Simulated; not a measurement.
# AlH₄ (doublet): wave-function methods side by side at distance Al1–H5 = 2.207 Å, 6-31G

Aim: climb from Hartree-Fock through coupled cluster and multireference methods for AlH₄ (doublet) at one geometry and basis, and see what each rung misses.

The runs use an electronic-structure code, Gaussian basis; 6-31G, core rule «outside noble gas», up to 5 orbitals frozen.

Plan: UHF; CCSD(T) on ROHF; CCSD(T) on UHF; BCCD(T) on ROHF; CISD; CCSDT(Q) on ROHF; CCSDT(Q) on UHF; CCSDTQ on ROHF; CCSDTQ on UHF; CASSCF and MRCISD+Q, 3 electrons in 3 orbitals; CASSCF and NEVPT2, 3 electrons in 3 orbitals; CASSCF and MRCISD+Q, 7 electrons in 8 orbitals; CASSCF and NEVPT2, 7 electrons in 8 orbitals; Full CI.

32 further runs of the same task are left out: 8 for a known fault of the program, 2 for a mislabelled method, 17 that didn't finish, 5 set aside as unsound or not needed.

## 1. The system

The geometry derives from a PBE0/def2-TZVP stationary point (not a proven minimum). One bond is set to the value named and the two fragments are kept rigid.

5 atoms, charge 0, spin multiplicity 2.

Atoms are counted from 1 here; the program's logs count them from 0.

Bond lengths: Al1–H4 1.595 Å, H2–H3 0.766 Å.

In the tables R marks a restricted open-shell determinant and U an unrestricted one; 'valence' is the active space of 7 electrons in 8 orbitals; 'pair' is the active space of 3 electrons in 3 orbitals; energies count from the table's Hartree-Fock row.

## 2. UHF

in.yaml reads:

```yaml
crystal:
  periodic: [false, false, false]
  atoms:
    - {symbol: Al, position_ang: [-0.069801, 0.017340, -0.131940]}
    - {symbol: H, position_ang: [0.438788, 0.018995, 1.986600]}
    - {symbol: H, position_ang: [-0.327000, 0.008287, 1.957217]}
    - {symbol: H, position_ang: [0.723367, 1.400503, -0.187969]}
    - {symbol: H, position_ang: [1.033338, -1.891970, -0.223958]}
basis:
  gaussian: {orbitals: 6-31G}
magnetization: {spin_polarized: true, initial_magnetization: 1}
hamiltonian: {xc: hf}
output: {orbitals: {seedname: orbitals}}
```

On the command line:

```
$ dft run in.yaml --threads 1 --pin off --events-out ev --progress --plain --max-ram 2393MiB
```

Output:

```text
Functional definition: HF
  name "HF"
  cite "Fock, Z. Phys. 61, 126 (1930) doi:10.1007/BF01340294"
  parent pbe
  exchange = exact_x
  correlation = 0
266 factors; integrals over basis functions are off by at most 1.1e-3 eV
mean field evaluation 1: about -6640.4600 eV, gradient 7.1e0 eV
mean field evaluation 2: about -6640.4607 eV, gradient 7.1e0 eV
mean field evaluation 4: about -6641.3009 eV, gradient 8.6e-1 eV
mean field evaluation 8: about -6641.3322 eV, gradient 3.0e-2 eV
mean field evaluation 16: about -6640.6006 eV, gradient 3.8e0 eV
mean field evaluation 32: about -6641.2348 eV, gradient 5.2e-1 eV
mean field -6641.33219811 eV, -244.0644566240 hartree, gradient 1.3e-5 eV, S^2 0.799626; 0 other end points of the search recorded, 0 dependent functions left out
reference -6641.33219811 eV, -244.0644566240 hartree; 9, 8 occupied and 12, 13 virtual orbitals, 266 factors
Total energy: -6641.33219811 eV, -244.0644566240 hartree
```

Run time: 0.12 s. Hardware: 1 thread of Arm Neoverse V2, shared host.

From the report: ⟨S²⟩ of the determinant 0.800 (pure doublet: 0.75).

## 3. CCSD(T) on ROHF

in.yaml: that of step 2 with these lines changed.

```diff
@@ -10,4 +10,3 @@
   gaussian: {orbitals: 6-31G}
-magnetization: {spin_polarized: true, initial_magnetization: 1}
-hamiltonian: {xc: hf}
-output: {orbitals: {seedname: orbitals}}
+magnetization: {spin_polarized: false, initial_magnetization: 1}
+correlation: {method: ccsd_t, electrons: outside_noble_gas}
```

Same command.

Output, cut to the lines that bear on the results:

```text
Functional definition: HF
  name "HF"
  cite "Fock, Z. Phys. 61, 126 (1930) doi:10.1007/BF01340294"
  parent pbe
[...]
266 factors; integrals over basis functions are off by at most 1.1e-3 eV
[...]
mean field -6641.28708136 eV, -244.0627986139 hartree, gradient 2.5e-6 eV, S^2 0.750000; 2 other end points of the search recorded, 0 dependent functions left out
determinant -6641.28708136 eV, -244.0627986139 hartree, with singles and doubles -6643.49318849 eV, -244.1438715555 hartree
determinant -6637.86209931 eV, -243.9369328451 hartree, with singles and doubles -6640.56386183 eV, -244.0362207864 hartree
determinant -6637.81876766 eV, -243.9353404365 hartree, with singles and doubles -6640.69474464 eV, -244.0410306410 hartree
5 core orbitals not correlated: weight in the atoms' cores, before any rotation towards them, 1.000 or more for the frozen orbitals, at most 0.000 for the correlated occupied ones
reference -6641.28708136 eV, -244.0627986139 hartree; 4, 3 occupied and 12, 13 virtual orbitals, 266 factors
second order -1.45245060 eV of doubles, -0.01178611 eV of singles
cycle   1  -2.20636785 eV  change   -2.6e-4 eV  update   9.2e-4
[...]
cycle   9  -2.20674644 eV  change    1.5e-6 eV  update   8.0e-7
perturbative correction -0.03036652 eV, -0.0011159490 hartree
Total energy: -6643.52419432 eV, -244.1450109987 hartree
```

Wall time 0.27 s (1 thread of Arm Neoverse V2, shared host).

From the report: correlation -2.2371 eV; T1 0.023; largest double amplitude 0.09.

## 4. CCSD(T) on UHF

in.yaml: that of step 3 with these lines changed.

```diff
@@ -10,3 +10,3 @@
   gaussian: {orbitals: 6-31G}
-magnetization: {spin_polarized: false, initial_magnetization: 1}
+magnetization: {spin_polarized: true, initial_magnetization: 1}
 correlation: {method: ccsd_t, electrons: outside_noble_gas}
```

The command is unchanged.

Output, cut to the lines that bear on the results:

```text
Functional definition: HF
  name "HF"
  cite "Fock, Z. Phys. 61, 126 (1930) doi:10.1007/BF01340294"
  parent pbe
[...]
266 factors; integrals over basis functions are off by at most 1.1e-3 eV
[...]
mean field -6641.33219811 eV, -244.0644566240 hartree, gradient 2.9e-6 eV, S^2 0.799626; 4 other end points of the search recorded, 0 dependent functions left out
determinant -6641.33219811 eV, -244.0644566240 hartree, with singles and doubles -6643.49450416 eV, -244.1439199056 hartree
determinant -6638.62821620 eV, -243.9650871214 hartree, with singles and doubles -6640.60902777 eV, -244.0378806041 hartree
determinant -6637.91174861 eV, -243.9387574232 hartree, with singles and doubles -6640.53787512 eV, -244.0352657926 hartree
5 core orbitals not correlated: weight in the atoms' cores, before any rotation towards them, 1.000 or more for the frozen orbitals, at most 0.000 for the correlated occupied ones
reference -6641.33219811 eV, -244.0644566240 hartree; 4, 3 occupied and 12, 13 virtual orbitals, 266 factors
second order -1.39548204 eV of doubles, -0.00000000 eV of singles
cycle   1  -2.16310758 eV  change   -8.0e-4 eV  update   1.2e-3
[...]
cycle   9  -2.16411339 eV  change    4.8e-6 eV  update   1.9e-6
perturbative correction -0.02775281 eV, -0.0010198970 hartree
Total energy: -6643.52406431 eV, -244.1450062212 hartree
```

It took 0.33 s on 1 thread of Arm Neoverse V2, shared host.

From the report: ⟨S²⟩ of the determinant 0.800 (pure doublet: 0.75); correlation -2.1919 eV; T1 0.034; largest double amplitude 0.11.

## 5. BCCD(T) on ROHF

in.yaml: that of step 4 with these lines changed.

```diff
@@ -10,3 +10,3 @@
   gaussian: {orbitals: 6-31G}
-magnetization: {spin_polarized: true, initial_magnetization: 1}
-correlation: {method: ccsd_t, electrons: outside_noble_gas}
+magnetization: {spin_polarized: false, initial_magnetization: 1}
+correlation: {method: bccd_t, electrons: outside_noble_gas}
```

Same command.

Output, cut to the lines that bear on the results:

```text
Functional definition: HF
  name "HF"
  cite "Fock, Z. Phys. 61, 126 (1930) doi:10.1007/BF01340294"
  parent pbe
[...]
266 factors; integrals over basis functions are off by at most 1.1e-3 eV
[...]
mean field -6641.28708136 eV, -244.0627986139 hartree, gradient 2.5e-6 eV, S^2 0.750000; 2 other end points of the search recorded, 0 dependent functions left out
determinant -6641.28708136 eV, -244.0627986139 hartree, with singles and doubles -6643.49318849 eV, -244.1438715555 hartree
determinant -6637.86209931 eV, -243.9369328451 hartree, with singles and doubles -6640.56386183 eV, -244.0362207864 hartree
determinant -6637.81876766 eV, -243.9353404365 hartree, with singles and doubles -6640.69474464 eV, -244.0410306410 hartree
5 core orbitals not correlated: weight in the atoms' cores, before any rotation towards them, 1.000 or more for the frozen orbitals, at most 0.000 for the correlated occupied ones
reference -6641.28708136 eV, -244.0627986139 hartree; 4, 3 occupied and 12, 13 virtual orbitals, 266 factors
second order -1.45245060 eV of doubles, -0.01178611 eV of singles
cycle   1  -2.20847126 eV  change   -2.4e-3 eV  update   7.9e-3
[...]
cycle  10  -2.20622440 eV  change    1.4e-6 eV  update   5.7e-6
perturbative correction -0.03082418 eV, -0.0011327678 hartree
Total energy: -6643.52412994 eV, -244.1450086330 hartree
```

Run time: 0.3 s. Hardware: 1 thread of Arm Neoverse V2, shared host.

From the report: correlation -2.2370 eV; largest double amplitude 0.10.

## 6. CISD

in.yaml: that of step 5 with these lines changed.

```diff
@@ -11,2 +11,2 @@
 magnetization: {spin_polarized: false, initial_magnetization: 1}
-correlation: {method: bccd_t, electrons: outside_noble_gas}
+correlation: {active_space: {ras: {orbitals: [3, 1, 12], electrons: 7, max_holes: 2, max_particles: 2}, fixed_orbitals: true}}
```

The command is unchanged.

Output:

```text
Functional definition: HF
  name "HF"
  cite "Fock, Z. Phys. 61, 126 (1930) doi:10.1007/BF01340294"
  parent pbe
  exchange = exact_x
  correlation = 0
266 factors; integrals over basis functions are off by at most 1.1e-3 eV
mean field evaluation 1: about -6640.4729 eV, gradient 8.9e0 eV
mean field evaluation 2: about -6640.4734 eV, gradient 8.9e0 eV
mean field evaluation 4: about -6641.2699 eV, gradient 7.5e-1 eV
mean field evaluation 8: about -6641.2871 eV, gradient 6.0e-3 eV
mean field -6641.28708136 eV, -244.0627986139 hartree, gradient 2.5e-6 eV, S^2 0.750000; 0 other end points of the search recorded, 0 dependent functions left out
reference -6641.28708136 eV, -244.0627986139 hartree; 9, 8 occupied and 12, 13 virtual orbitals, 266 factors
state -6643.39779941 eV, -244.1403660714 hartree
Total energy: -6643.39779941 eV, -244.1403660714 hartree
```

It took 0.18 s on 1 thread of Arm Neoverse V2, shared host.

From the report: 3,616 determinants.

## 7. CCSDT(Q) on ROHF

in.yaml: that of step 6 with these lines changed.

```diff
@@ -11,2 +11,2 @@
 magnetization: {spin_polarized: false, initial_magnetization: 1}
-correlation: {active_space: {ras: {orbitals: [3, 1, 12], electrons: 7, max_holes: 2, max_particles: 2}, fixed_orbitals: true}}
+correlation: {method: ccsdt_q, electrons: outside_noble_gas}
```

Launched as before.

Output, cut to the lines that bear on the results:

```text
Functional definition: HF
  name "HF"
  cite "Fock, Z. Phys. 61, 126 (1930) doi:10.1007/BF01340294"
  parent pbe
[...]
462 factors; integrals over basis functions are off by at most 8.6e-8 eV
[...]
mean field -6641.28714196 eV, -244.0628008409 hartree, gradient 2.6e-6 eV, S^2 0.750000; 2 other end points of the search recorded, 0 dependent functions left out
determinant -6641.28714196 eV, -244.0628008409 hartree, with singles and doubles -6643.49326008 eV, -244.1438741863 hartree
determinant -6637.86215820 eV, -243.9369350094 hartree, with singles and doubles -6640.56391816 eV, -244.0362228564 hartree
determinant -6637.81883576 eV, -243.9353429391 hartree, with singles and doubles -6640.69485270 eV, -244.0410346122 hartree
5 core orbitals not correlated: weight in the atoms' cores, before any rotation towards them, 1.000 or more for the frozen orbitals, at most 0.000 for the correlated occupied ones
reference -6641.28714196 eV, -244.0628008409 hartree; 4, 3 occupied and 12, 13 virtual orbitals, 462 factors
second order -1.45250322 eV of doubles, -0.01178627 eV of singles
cycle   1  -1.90761971 eV  change   -4.4e-1 eV  update   7.1e-2
[...]
cycle  16  -2.25340251 eV  change   -5.2e-7 eV  update   5.9e-7
perturbative correction -0.00070327 eV, -0.0000258448 hartree
Total energy: -6643.54124775 eV, -244.1456377008 hartree
```

Run time: 0.81 s. Hardware: 1 thread of Arm Neoverse V2, shared host.

From the report: correlation -2.2541 eV; T1 0.024; largest double amplitude 0.09.

## 8. CCSDT(Q) on UHF

in.yaml: that of step 7 with these lines changed.

```diff
@@ -10,3 +10,3 @@
   gaussian: {orbitals: 6-31G}
-magnetization: {spin_polarized: false, initial_magnetization: 1}
+magnetization: {spin_polarized: true, initial_magnetization: 1}
 correlation: {method: ccsdt_q, electrons: outside_noble_gas}
```

The command is unchanged.

Output, cut to the lines that bear on the results:

```text
Functional definition: HF
  name "HF"
  cite "Fock, Z. Phys. 61, 126 (1930) doi:10.1007/BF01340294"
  parent pbe
[...]
462 factors; integrals over basis functions are off by at most 8.6e-8 eV
[...]
mean field -6641.33226412 eV, -244.0644590499 hartree, gradient 2.9e-6 eV, S^2 0.799635; 4 other end points of the search recorded, 0 dependent functions left out
determinant -6641.33226412 eV, -244.0644590499 hartree, with singles and doubles -6643.49457747 eV, -244.1439225998 hartree
determinant -6638.62831359 eV, -243.9650907006 hartree, with singles and doubles -6640.60912423 eV, -244.0378841491 hartree
determinant -6637.91181369 eV, -243.9387598150 hartree, with singles and doubles -6640.53792501 eV, -244.0352676258 hartree
5 core orbitals not correlated: weight in the atoms' cores, before any rotation towards them, 1.000 or more for the frozen orbitals, at most 0.000 for the correlated occupied ones
reference -6641.33226412 eV, -244.0644590499 hartree; 4, 3 occupied and 12, 13 virtual orbitals, 462 factors
second order -1.39552255 eV of doubles, -0.00000000 eV of singles
cycle   1  -1.82417405 eV  change   -4.3e-1 eV  update   7.1e-2
[...]
cycle  16  -2.20836384 eV  change   -2.8e-7 eV  update   7.6e-7
perturbative correction -0.00080610 eV, -0.0000296238 hartree
Total energy: -6643.54143407 eV, -244.1456445480 hartree
```

Wall time 0.99 s (1 thread of Arm Neoverse V2, shared host).

From the report: ⟨S²⟩ of the determinant 0.800 (pure doublet: 0.75); correlation -2.2092 eV; T1 0.034; largest double amplitude 0.11.

## 9. CCSDTQ on ROHF

in.yaml: that of step 8 with these lines changed.

```diff
@@ -10,3 +10,3 @@
   gaussian: {orbitals: 6-31G}
-magnetization: {spin_polarized: true, initial_magnetization: 1}
-correlation: {method: ccsdt_q, electrons: outside_noble_gas}
+magnetization: {spin_polarized: false, initial_magnetization: 1}
+correlation: {method: ccsdtq, electrons: outside_noble_gas}
```

Launched as before.

Output, cut to the lines that bear on the results:

```text
Functional definition: HF
  name "HF"
  cite "Fock, Z. Phys. 61, 126 (1930) doi:10.1007/BF01340294"
  parent pbe
[...]
462 factors; integrals over basis functions are off by at most 8.6e-8 eV
[...]
mean field -6641.28714196 eV, -244.0628008409 hartree, gradient 2.6e-6 eV, S^2 0.750000; 2 other end points of the search recorded, 0 dependent functions left out
determinant -6641.28714196 eV, -244.0628008409 hartree, with singles and doubles -6643.49326008 eV, -244.1438741863 hartree
determinant -6637.86215820 eV, -243.9369350094 hartree, with singles and doubles -6640.56391816 eV, -244.0362228564 hartree
determinant -6637.81883576 eV, -243.9353429391 hartree, with singles and doubles -6640.69485270 eV, -244.0410346122 hartree
5 core orbitals not correlated: weight in the atoms' cores, before any rotation towards them, 1.000 or more for the frozen orbitals, at most 0.000 for the correlated occupied ones
reference -6641.28714196 eV, -244.0628008409 hartree; 4, 3 occupied and 12, 13 virtual orbitals, 462 factors
second order -1.45250322 eV of doubles, -0.01178627 eV of singles
cycle   1  -1.90761971 eV  change   -4.4e-1 eV  update   7.1e-2
[...]
cycle  16  -2.25441678 eV  change   -4.6e-7 eV  update   8.6e-7
Total energy: -6643.54155874 eV, -244.1456491297 hartree
```

It took 7.5 s on 1 thread of Arm Neoverse V2, shared host.

From the report: correlation -2.2544 eV; T1 0.024; largest double amplitude 0.09.

## 10. CCSDTQ on UHF

in.yaml: that of step 9 with these lines changed.

```diff
@@ -10,3 +10,3 @@
   gaussian: {orbitals: 6-31G}
-magnetization: {spin_polarized: false, initial_magnetization: 1}
+magnetization: {spin_polarized: true, initial_magnetization: 1}
 correlation: {method: ccsdtq, electrons: outside_noble_gas}
```

The command is unchanged.

Output, cut to the lines that bear on the results:

```text
Functional definition: HF
  name "HF"
  cite "Fock, Z. Phys. 61, 126 (1930) doi:10.1007/BF01340294"
  parent pbe
[...]
462 factors; integrals over basis functions are off by at most 8.6e-8 eV
[...]
mean field -6641.33226412 eV, -244.0644590499 hartree, gradient 2.9e-6 eV, S^2 0.799635; 4 other end points of the search recorded, 0 dependent functions left out
determinant -6641.33226412 eV, -244.0644590499 hartree, with singles and doubles -6643.49457747 eV, -244.1439225998 hartree
determinant -6638.62831359 eV, -243.9650907006 hartree, with singles and doubles -6640.60912423 eV, -244.0378841491 hartree
determinant -6637.91181369 eV, -243.9387598150 hartree, with singles and doubles -6640.53792501 eV, -244.0352676258 hartree
5 core orbitals not correlated: weight in the atoms' cores, before any rotation towards them, 1.000 or more for the frozen orbitals, at most 0.000 for the correlated occupied ones
reference -6641.33226412 eV, -244.0644590499 hartree; 4, 3 occupied and 12, 13 virtual orbitals, 462 factors
second order -1.39552255 eV of doubles, -0.00000000 eV of singles
cycle   1  -1.82417405 eV  change   -4.3e-1 eV  update   7.1e-2
[...]
cycle  17  -2.20945217 eV  change    5.2e-7 eV  update   5.5e-7
Total energy: -6643.54171630 eV, -244.1456549196 hartree
```

It took 9 s on 1 thread of Arm Neoverse V2, shared host.

From the report: ⟨S²⟩ of the determinant 0.800 (pure doublet: 0.75); correlation -2.2095 eV; T1 0.034; largest double amplitude 0.11.

## 11. CASSCF and MRCISD+Q, 3 electrons in 3 orbitals

in.yaml: that of step 10 with these lines changed.

```diff
@@ -10,3 +10,3 @@
   gaussian: {orbitals: 6-31G}
-magnetization: {spin_polarized: true, initial_magnetization: 1}
-correlation: {method: ccsdtq, electrons: outside_noble_gas}
+magnetization: {spin_polarized: false, initial_magnetization: 1}
+correlation: {method: fic_mrcisd_q, electrons: outside_noble_gas, active_space: {window: {electrons: 3, orbitals: 3}}}
```

Same command.

Output, cut to the lines that bear on the results:

```text
Functional definition: HF
  name "HF"
  cite "Fock, Z. Phys. 61, 126 (1930) doi:10.1007/BF01340294"
  parent pbe
[...]
266 factors; integrals over basis functions are off by at most 1.1e-3 eV
[...]
mean field -6641.28708136 eV, -244.0627986139 hartree, gradient 2.5e-6 eV, S^2 0.750000; 0 other end points of the search recorded, 0 dependent functions left out
reference -6641.28708136 eV, -244.0627986139 hartree; 9, 8 occupied and 12, 13 virtual orbitals, 266 factors
state -6641.97132560 eV, -244.0879441259 hartree
contracted CI cycle   1: correlation 0.00000000 eV, 0.0000000000 hartree, residual 8.19e0 eV
contracted CI cycle   2: correlation -1.45317673 eV, -0.0534032599 hartree, residual 1.32e0 eV
contracted CI cycle   3: correlation -1.50411478 eV, -0.0552751987 hartree, residual 3.59e-1 eV
contracted CI cycle   4: correlation -1.50798054 eV, -0.0554172627 hartree, residual 1.23e-1 eV
contracted CI cycle   5: correlation -1.50840800 eV, -0.0554329717 hartree, residual 5.16e-2 eV
contracted CI cycle   6: correlation -1.50846966 eV, -0.0554352375 hartree, residual 2.04e-2 eV
contracted CI cycle   7: correlation -1.50848003 eV, -0.0554356186 hartree, residual 6.69e-3 eV
contracted CI cycle   8: correlation -1.50848122 eV, -0.0554356624 hartree, residual 2.17e-3 eV
contracted CI cycle   9: correlation -1.50848134 eV, -0.0554356667 hartree, residual 7.57e-4 eV
state -6641.97132560 eV, -244.0879441259 hartree; corrected -6643.54858152 eV, -244.1459072120 hartree
Total energy: -6643.54858152 eV, -244.1459072120 hartree
```

It took 0.24 s on 1 thread of Arm Neoverse V2, shared host.

From the report: 9 determinants; active occupations 1.92, 1.00, 0.07.

## 12. CASSCF and NEVPT2, 3 electrons in 3 orbitals

in.yaml: that of step 11 with these lines changed.

```diff
@@ -11,2 +11,2 @@
 magnetization: {spin_polarized: false, initial_magnetization: 1}
-correlation: {method: fic_mrcisd_q, electrons: outside_noble_gas, active_space: {window: {electrons: 3, orbitals: 3}}}
+correlation: {method: sc_nevpt2, electrons: outside_noble_gas, active_space: {window: {electrons: 3, orbitals: 3}}}
```

Same command.

Output:

```text
Functional definition: HF
  name "HF"
  cite "Fock, Z. Phys. 61, 126 (1930) doi:10.1007/BF01340294"
  parent pbe
  exchange = exact_x
  correlation = 0
266 factors; integrals over basis functions are off by at most 1.1e-3 eV
mean field evaluation 1: about -6640.4729 eV, gradient 8.9e0 eV
mean field evaluation 2: about -6640.4734 eV, gradient 8.9e0 eV
mean field evaluation 4: about -6641.2699 eV, gradient 7.5e-1 eV
mean field evaluation 8: about -6641.2871 eV, gradient 6.0e-3 eV
mean field -6641.28708136 eV, -244.0627986139 hartree, gradient 2.5e-6 eV, S^2 0.750000; 0 other end points of the search recorded, 0 dependent functions left out
reference -6641.28708136 eV, -244.0627986139 hartree; 9, 8 occupied and 12, 13 virtual orbitals, 266 factors
state -6641.97132560 eV, -244.0879441259 hartree
state -6641.97132560 eV, -244.0879441259 hartree; corrected -6643.02760814 eV, -244.1267617933 hartree
Total energy: -6643.02760814 eV, -244.1267617933 hartree
```

Run time: 0.15 s. Hardware: 1 thread of Arm Neoverse V2, shared host.

From the report: 9 determinants; active occupations 1.92, 1.00, 0.07.

(Continued in part 2 of 2.)
